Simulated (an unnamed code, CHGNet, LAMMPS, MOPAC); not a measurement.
How well does each level of theory give the elastic constant C12 of zinc-blende GaAs?

Reference value: 53 GPa (measured, temperature not stated, no zero-point or thermal correction; as tabulated in Råsander and Moram (2015), arXiv:1505.02379).

| level (code) | value (GPa) | cell (Å³/atom) | difference (%) |
|---|---|---|---|
| BOP GaAs.bop.table (LAMMPS) | 53.5 | 22.71 | +0.9 |
| PM7 semi-empirical Hartree-Fock (MOPAC) | 93.5 | 22.42 | +76 |
| CHGNet 0.3.0 | 11.3 | 23.67 | -79 |
| LDA (unnamed code) | 53.0 | 21.99 | 0.0 |
| PBE (unnamed code) | 41.6 | 23.70 | -22 |
| PBEsol (unnamed code) | 49.2 | 22.65 | -7.2 |
| PBE-D3(BJ) (unnamed code) | 48.2 | 22.85 | -9.1 |
| r²SCAN (unnamed code) | 49.9 | 22.75 | -5.8 |
| HSE06 (unnamed code) | 49.7 | 22.94 | -6.2 |
| LC-ωPBE (unnamed code) | 66.2 | 21.64 | +25 |
| PBE0 (unnamed code) | 50.8 | 22.87 | -4.2 |
| Hartree–Fock (unnamed code) | 51.1 | 23.83 | -3.6 |

The reference's temperature isn't stated, so close values are not ranked against it. Off by more than 25 %, or 35 % on the side where a correction would as a rule narrow the miss (bounds picked here): CHGNet 0.3.0 (-79 %), PM7 semi-empirical Hartree-Fock (MOPAC) (+76 %).

The measured value isn't corrected to a static lattice, so vibrations enter the comparison.  PM7 semi-empirical Hartree-Fock (MOPAC): the method was fitted mainly to molecules. PM7 semi-empirical Hartree-Fock (MOPAC): the run uses a supercell at the zone centre in place of a k mesh. PBE-D3(BJ): the dispersion coefficients are held fixed in the derivatives. Each level is taken at its own relaxed cell. Cutoffs and k meshes differ between the levels. The unnamed code's density-functional and Hartree–Fock values are scalar-relativistic unless marked +SOC, with PAW data made under PBE.

Empirical potentials (BOP GaAs.bop.table) are fitted to chosen data: where that held the value shown, agreement is built in, and what lay outside the fit can be far off. Machine-learned potentials (CHGNet 0.3.0) are trained on DFT data: for a solid inside that data, agreement says little about other solids, while a large miss still counts against them.

Differences are worked out from the printed values.

The unnamed code is a first-principles code.
